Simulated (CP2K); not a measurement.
**PBE/TZV2P-MOLOPT-PBE-GTH (core potential) run of H2O2 (hydrogen peroxide)**

Aim: the energy change on altering one bond length of H2O2 (hydrogen peroxide) at PBE/TZV2P-MOLOPT-PBE-GTH (core potential), from 2 runs. 

The calculation is run with CP2K 2026.2.

2 further runs of the same task are left out: 2 that didn't finish.

**Experimental background.**

Hydrogen peroxide is a twisted chain in which a single O–O bond joins two hydroxyl groups turned out of a common plane. In the gas the O–O bond is 1.4518 ± 0.0006 Å long and the O–H bond 0.962 ± 0.001 Å, with an H–O–O angle of 100.0 ± 0.1° and a dihedral angle of 113.7 ± 0.2° [2]. These are equilibrium parameters, fitted to the rotational constants of HOOH, HOOD and DOOD after coupled-cluster corrections for vibration [2]. They can be compared directly with a computed minimum, though they are not wholly independent of theory.

The measured rotational constants describe the vibrating molecule. For the ground state of HOOH, A, B and C are 301730.35, 26168.41 and 25158.11 MHz, and for DOOD 165084.51, 23328.73 and 22018.50 MHz, all quoted from earlier work [2]. Vibrational averaging places them below the constants of the static equilibrium structure, so a calculation at the minimum should give larger ones.

The two hydroxyl groups can also tunnel through the trans barrier between mirror-image forms, which splits the ground state. In HOOD, studied by submillimetre and far-infrared spectroscopy in a flowing gas of mixed isotopologues at room temperature, the splitting is 173461.54 ± 0.02 MHz [2], or roughly 6 cm⁻¹. The fit includes interaction between the two sublevels and gives each its own constants: A, B and C are 212836.71, 24848.38 and 23397.99 MHz in the lower, and 212665.34, 24812.97 and 23447.92 MHz in the upper, with fit uncertainties below 0.1 MHz [2]. A static calculation has no such splitting; it appears only when the torsional motion is solved on the potential. It also depends strongly on isotope, and in HOOH is roughly twice as large.

The infrared bands belong to H₂O₂ in ices and are doubtful as frequencies of the free molecule. After electron-irradiated water ice had been warmed to 170 K and most of the water had sublimed, the residue showed the asymmetric bend at 1389 cm⁻¹, the symmetric bend at 1454 cm⁻¹ and their combination at 2848 cm⁻¹ [3]. In the crystalline water ice at 12 K the combination band lay at 2851 ± 2 cm⁻¹ and was about 45 cm⁻¹ wide [3]. Hydrogen bonding stiffens the bends, the asymmetric one most, and so puts them well above their gas-phase positions. H₂¹⁸O₂, formed at 10 K in an ice grown from acetylene, ¹⁸O₂ and hydrogen atoms, absorbed at 832 and 1384 cm⁻¹ in reflection–absorption spectra [1]; the lower band is probably the O–O stretch.

Sources

[1] "Formation of complex molecules in translucent clouds: Acetaldehyde, vinyl alcohol, ketene, and ethanol via nonenergetic processing of C2H2 ice" (2020, arXiv:2002.06971)
[2] "Accidental Interaction in the Torsional Spectrum of Singly Deuterated Hydrogen Peroxide HOOD" (2021, arXiv:2105.09186)
[3] "Formation of Hydrogen, Oxygen, and Hydrogen Peroxide in Electron Irradiated Crystalline Water Ice" (2005, arXiv:astro-ph/0511548)

The runs below aren't set against these values.

## (1) The molecule

H2O2 has 4 atoms, charge 0, and is taken as a singlet. As SMILES, `OO`. Geometry: relaxed at PBE0-D4/def2-TZVP.

Bond lengths: O1–O2 1.426 Å, O1–H3 0.965 Å, O2–H4 0.965 Å. Angles: O1–O2–H4 101.1°, O2–O1–H3 101.1°.

## (2) A single-point energy at PBE/TZV2P-MOLOPT-PBE-GTH (core potential)

The input, run.inp:

```
&GLOBAL
    PROJECT run
    RUN_TYPE ENERGY
    PRINT_LEVEL MEDIUM
&END GLOBAL

&FORCE_EVAL
    METHOD QS
    &DFT
        BASIS_SET_FILE_NAME BASIS_MOLOPT_UZH
        POTENTIAL_FILE_NAME POTENTIAL_UZH
        &QS
            METHOD GPW
            EPS_DEFAULT 1.0E-10
        &END QS
        &MGRID
            CUTOFF 400
            REL_CUTOFF 50
            NGRIDS 4
        &END MGRID
        &POISSON
            PERIODIC NONE
            POISSON_SOLVER MULTIPOLE
        &END POISSON
        &SCF
            SCF_GUESS ATOMIC
            EPS_SCF 1.0E-06
            MAX_SCF 150
            ADDED_MOS 3
            &DIAGONALIZATION
                ALGORITHM STANDARD
            &END DIAGONALIZATION
            &MIXING
                METHOD BROYDEN_MIXING
                ALPHA 0.2
                NBUFFER 8
            &END MIXING
        &END SCF
        &XC
            &XC_FUNCTIONAL PBE
            &END XC_FUNCTIONAL
        &END XC
        &PRINT
            &MOMENTS
                PERIODIC F
                REFERENCE COM
                MAX_MOMENT 1
            &END MOMENTS
            &MO ON
                ENERGIES T
                OCCUPATION_NUMBERS T
                NDIGITS 6
                &EACH
                    QS_SCF 0
                &END EACH
                ADD_LAST NUMERIC
            &END MO
            &HIRSHFELD OFF
            &END HIRSHFELD
        &END PRINT
    &END DFT
    &SUBSYS
        &CELL
            ABC 7.7 9.1 8.2
            PERIODIC NONE
        &END CELL
        &COORD
            O      3.480550     4.042500     4.249350
            O      4.015650     5.352000     4.425650
            H      4.153750     3.506600     4.686150
            H      4.219450     5.593400     3.513850
        &END COORD
        &KIND O
            BASIS_SET TZV2P-MOLOPT-PBE-GTH-q6
            POTENTIAL GTH-PBE-q6
        &END KIND
        &KIND H
            BASIS_SET TZV2P-MOLOPT-PBE-GTH-q1
            POTENTIAL GTH-PBE-q1
        &END KIND
    &END SUBSYS
&END FORCE_EVAL
```

The run is started by

```bash
$ OMP_NUM_THREADS=1 cp2k.psmp run.inp > run.out
```

The log of the run:

```text
CP2K| version string:                                       CP2K version 2026.2
[...]
 GLOBAL| Method name                                                        CP2K
[...]
 GLOBAL| Run type                                                         ENERGY
[...]
 DFT| Spin restricted Kohn-Sham (RKS) calculation                            RKS
 DFT| Multiplicity                                                             1
[...]
 DFT| Charge                                                                   0
[...]
 FUNCTIONAL| PBE:
 QS| Method:                                                                 GPW
[...]
 QS| Density cutoff [a.u.]:                                                200.0
[...]
 QS| Relative density cutoff [a.u.]:                                        25.0
[...]
                             - Atoms:                                          4
[...]
                             - Spherical basis functions:                     86
[...]
 Number of electrons:                                                         14
[...]
     1 NoMix/Diag. 0.20E+00    0.7     0.86222899       -33.0816005262 -3.31E+01
[...]
    22 Broy./Diag. 0.20E+00    0.8     0.00000080       -33.1455911564 -1.13E-06
  *** SCF run converged in    22 steps ***
[...]
  Overlap energy of the core charge distribution:               0.00000005324053
  Self energy of the core charge distribution:                -85.89594119479997
  Core Hamiltonian energy:                                     24.62546012820309
  Hartree energy:                                              35.79482274503398
  Exchange-correlation energy:                                 -7.66993288803439
  Total energy:                                               -33.14559115635677
[...]
                     Mulliken Population Analysis
 #  Atom  Element  Kind  Atomic population                           Net charge
       1     O        1          6.130963                             -0.130963
       2     O        1          6.131065                             -0.131065
       3     H        2          0.868982                              0.131018
       4     H        2          0.868990                              0.131010
 # Total charge                             14.000000                  0.000000
[...]
  Dipole moment [Debye]
    X=  0.1434750E+01 Y= -0.4820921E+00 Z= -0.7761837E+00  Total=      1.7009944
 ENERGY| Total FORCE_EVAL ( QS ) energy [hartree]            -33.145591156356772
[...]
```

It took 18 s on 1 thread of Arm Neoverse V1, shared host; peak memory 0.89 GiB.

## (3) The distorted shape, same level

The input, job.inp:

```
&GLOBAL
  PROJECT_NAME job
  RUN_TYPE ENERGY
  PRINT_LEVEL MEDIUM
&END GLOBAL

&FORCE_EVAL
  METHOD Quickstep
  &DFT
    BASIS_SET_FILE_NAME BASIS_MOLOPT_UZH
    POTENTIAL_FILE_NAME POTENTIAL_UZH
    &QS
      METHOD GPW
      EPS_DEFAULT 1.0E-10
    &END QS
    # plane-wave cutoff in Ry
    &MGRID
      CUTOFF 400
      REL_CUTOFF 50
      NGRIDS 4
    &END MGRID
    # isolated system
    &POISSON
      PERIODIC NONE
      POISSON_SOLVER MULTIPOLE
    &END POISSON
    # self-consistent field
    &SCF
      SCF_GUESS ATOMIC
      EPS_SCF 1.0E-06
      MAX_SCF 80
      ADDED_MOS 3
      &DIAGONALIZATION
        ALGORITHM STANDARD
      &END DIAGONALIZATION
      &MIXING
        METHOD BROYDEN_MIXING
        ALPHA 0.4
        NBUFFER 8
      &END MIXING
    &END SCF
    # functional
    &XC
      &XC_FUNCTIONAL PBE
      &END XC_FUNCTIONAL
    &END XC
    &PRINT
      &MOMENTS
        PERIODIC F
        REFERENCE COM
        MAX_MOMENT 1
      &END MOMENTS
      &MO ON
        ENERGIES T
        OCCUPATION_NUMBERS T
        NDIGITS 6
        &EACH
          QS_SCF 0
        &END EACH
        ADD_LAST NUMERIC
      &END MO
      &HIRSHFELD OFF
      &END HIRSHFELD
    &END PRINT
  &END DFT
  # structure
  &SUBSYS
    # vacuum box
    &CELL
      ABC 8.2 9.5 8.5
      PERIODIC NONE
    &END CELL
    &COORD
      O     -1.025388    -0.152357    -0.318858
      O     -0.490288     1.157143    -0.142558
      H      0.186400    -1.117000     0.467400
      H     -0.286488     1.398543    -1.054358
    &END COORD
    &TOPOLOGY
      &CENTER_COORDINATES
      &END CENTER_COORDINATES
    &END TOPOLOGY
    &KIND O
      BASIS_SET TZV2P-MOLOPT-PBE-GTH-q6
      POTENTIAL GTH-PBE-q6
    &END KIND
    &KIND H
      BASIS_SET TZV2P-MOLOPT-PBE-GTH-q1
      POTENTIAL GTH-PBE-q1
    &END KIND
  &END SUBSYS
&END FORCE_EVAL
```

The run is started by

```bash
$ OMP_NUM_THREADS=1 cp2k.psmp job.inp > job.out
```

The log of the run:

```text
CP2K| version string:                                       CP2K version 2026.2
[...]
 GLOBAL| Method name                                                        CP2K
[...]
 GLOBAL| Run type                                                         ENERGY
[...]
 DFT| Spin restricted Kohn-Sham (RKS) calculation                            RKS
 DFT| Multiplicity                                                             1
[...]
 DFT| Charge                                                                   0
[...]
 FUNCTIONAL| PBE:
 QS| Method:                                                                 GPW
[...]
 QS| Density cutoff [a.u.]:                                                200.0
[...]
 QS| Relative density cutoff [a.u.]:                                        25.0
[...]
                             - Atoms:                                          4
[...]
                             - Spherical basis functions:                     86
[...]
 Number of electrons:                                                         14
[...]
     1 NoMix/Diag. 0.40E+00    0.7     0.86647724       -32.9343447763 -3.29E+01
[...]
    20 Broy./Diag. 0.40E+00    0.9     0.00000082       -33.0320114562  3.75E-07
  *** SCF run converged in    20 steps ***
[...]
  Overlap energy of the core charge distribution:               0.00000002661871
  Self energy of the core charge distribution:                -85.89594119479997
  Core Hamiltonian energy:                                     24.12562104224185
  Hartree energy:                                              36.21002467006543
  Exchange-correlation energy:                                 -7.47171600030334
  Total energy:                                               -33.03201145617733
[...]
                     Mulliken Population Analysis
 #  Atom  Element  Kind  Atomic population                           Net charge
       1     O        1          6.281605                             -0.281605
       2     O        1          6.018900                             -0.018900
       3     H        2          0.837147                              0.162853
       4     H        2          0.862349                              0.137651
 # Total charge                             14.000000                 -0.000000
[...]
  Dipole moment [Debye]
    X=  0.1388802E+01 Y=  0.1515884E+00 Z= -0.8716186E+00  Total=      1.6466542
 ENERGY| Total FORCE_EVAL ( QS ) energy [hartree]            -33.032011456177329
[...]
```

Run time: 18 s. Hardware: 1 thread of Arm Neoverse V1, shared host; peak memory 0.99 GiB.

## (4) Results

At PBE/TZV2P-MOLOPT-PBE-GTH (core potential):

| quantity | value |
| --- | --- |
| first shape: total energy | -33.14559 Eh |
| first shape: dipole moment | 1.70 D |
| first shape: HOMO energy | -6.34 eV |
| first shape: LUMO energy | -0.83 eV |
| first shape: HOMO–LUMO gap | 5.51 eV |
| distorted shape: total energy | -33.03201 Eh |
| distorted shape: dipole moment | 1.65 D |
| distorted shape: HOMO energy | -6.32 eV |
| distorted shape: LUMO energy | -4.43 eV |
| distorted shape: HOMO–LUMO gap | 1.89 eV |
| energy change with the O1–H3 bond stretched from 0.965 to 1.737 Å | 3.091 eV |

In words: One bond (distorted shape) is far stretched, which a spin-restricted single reference describes badly; a broken-symmetry solution may lie lower. With the O1–H3 bond stretched from 0.965 to 1.737 Å the energy rises by 3.09 eV (71 kcal/mol). The first shape isn't relaxed at this level, so the change isn't measured from a minimum. A restricted reference can't describe the breaking bond well at this length.
